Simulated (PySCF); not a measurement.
# SiO (SMILES O=[Si]) at wB97M-V/def2-TZVPPD

Aim: the vertical singlet–triplet gap of SiO at wB97M-V/def2-TZVPPD, from 2 runs. The job is set up through a Python script.

The results are computed with PySCF 2.14.0.

5 further runs of the same task are left out: 5 set aside as unsound or not needed.

**Experimental background.**

The adiabatic ionisation energy of gaseous SiO is estimated as $11.59 \pm 0.01$ eV from 1+1 REMPI of a laser-ablated plume in a Paul trap, allowing for a lowering of the threshold by the trap field of at most about 17 meV [1]. An earlier photoelectron value, quoted in the same work, is $11.61 \pm 0.01$ eV [1]. The two agree within their uncertainties, though the photoelectron value is reported to disagree with an earlier fit to a Rydberg series [1].

The $A\,^1\Pi \leftarrow X\,^1\Sigma^+$ absorption of SiO in solid neon is a vibrational progression that starts at about 235 nm at 6 K [2] and extends to shorter wavelengths. A very weak progression from laser-vaporised $\mathrm{Mg_2SiO_4}$, also in neon, originates at 234 nm at 6.3 K [3]. In the gas, REMPI places the (5,0) band at 213.977 nm and the (6,0) band at 210.47 nm [1]. These are origins and single vibronic bands, not vertical excitation energies.

The Si–O stretching fundamental in solid neon lies at 1228 $\mathrm{cm^{-1}}$ at 6.3 K [3]; a second study, at 6.5 K, finds 1228.5 $\mathrm{cm^{-1}}$ in one experiment and 1228.0 $\mathrm{cm^{-1}}$ in the others [4]. Anharmonicity puts the harmonic wavenumber of the free molecule roughly 12 $\mathrm{cm^{-1}}$ above its fundamental.

Sources

[1] "IP determination and 1+1 REMPI spectrum of SiO at 210-220 nm with implications for SiO$^{+}$ ion trap loading" (2017, arXiv:1710.08905)
[2] "Formation of silicon oxide grains at low temperature" (2013, arXiv:1312.5517)
[3] "Cold condensation of dust in the ISM" (2015, arXiv:1502.00388)
[4] "Separate silicate and carbonaceous solids formed from mixed atomic and molecular species diffusing in neon ice" (2020, arXiv:2002.10728)

The runs below aren't set against these values.

### 1 The system as given

SiO has 2 atoms, charge 0, and is taken as a singlet. SMILES: `O=[Si]`. The shape is that of a PBE0-D4/def2-TZVP optimisation.

Bond lengths: O1–Si2 1.509 Å.

### 2 A single-point energy at wB97M-V/def2-TZVPPD

Contents of calc.py:

```python
from pyscf import gto, dft

molecule = gto.M(
    atom='''
O     -1.210748     0.437472    -0.612271
Si     1.210748    -0.437472     0.612271
''',
    charge=0,
    basis='def2-tzvppd',
    unit='bohr',
    max_memory=1860,
    verbose=3,
    spin=0,
)

calc0 = dft.RKS(molecule, xc='wb97m-v')
calc0.grids.level = 5
calc0.conv_tol = 1e-10
calc0.nlcgrids.level = 1
calc0.kernel()
if not calc0.converged:
    calc0 = calc0.newton().run(calc0.mo_coeff, calc0.mo_occ)

energy = calc0.e_tot
print('Final energy', energy)
```

On the command line:

```
OMP_NUM_THREADS=1 python calc.py
```

What it wrote:

```text
converged SCF energy = -364.737704278482
Final energy -364.73770427848194
```

Wall time 21 s (1 thread of Arm Neoverse V1, shared host); peak memory 0.46 GiB.

### 3 The triplet, same level

Contents of calc.py:

```python
from pyscf import gto, dft

mol = gto.Mole()
mol.atom = [
    ('O', (-0.640700, 0.231500, -0.324000)),
    ('Si', (0.640700, -0.231500, 0.324000)),
]
mol.spin = 2
mol.verbose = 3
mol.charge = 0
mol.basis = 'def2-tzvppd'
mol.max_memory = 1860
mol.build()

mf = dft.UKS(mol, xc='wb97m-v')
mf.grids.level = 5
mf.conv_tol = 1e-10
mf.nlcgrids.level = 1
mf.kernel()
if not mf.converged:
    mf = mf.newton().run(mf.mo_coeff, mf.mo_occ)

e_final = mf.e_tot
print('E(%s) = %.9f' % ('WB97M-V', e_final))
```

On the command line:

```
OMP_NUM_THREADS=1 python calc.py
```

What it wrote:

```text
WARN: HOMO -0.0530242128358619 >= LUMO -0.342931329878994

converged SCF energy = -364.574874083509  <S^2> = 2.0069951  2S+1 = 3.0046598
E(WB97M-V) = -364.574874084
```

Run time: 42 s. Hardware: 1 thread of Arm Neoverse V1, shared host; peak memory 0.46 GiB.

### 4 Summary of results

At wB97M-V/def2-TZVPPD:

```
                                        quantity          value
                           singlet: total energy  -364.73770 Eh
                          singlet: dipole moment         3.34 D
                            singlet: HOMO energy      -11.07 eV
                            singlet: LUMO energy       -0.05 eV
                          singlet: HOMO–LUMO gap       11.02 eV
                           triplet: total energy  -364.57487 Eh
                          triplet: dipole moment         2.53 D
     triplet: HOMO energy (highest over α and β)       -6.58 eV
      triplet: LUMO energy (lowest over α and β)       -4.22 eV
                                   triplet: ⟨S²⟩          2.007
vertical energy of the triplet above the singlet       4.431 eV
```

**Reading.** At this shape the triplet lies 4.43 eV (428 kJ/mol) above the singlet.
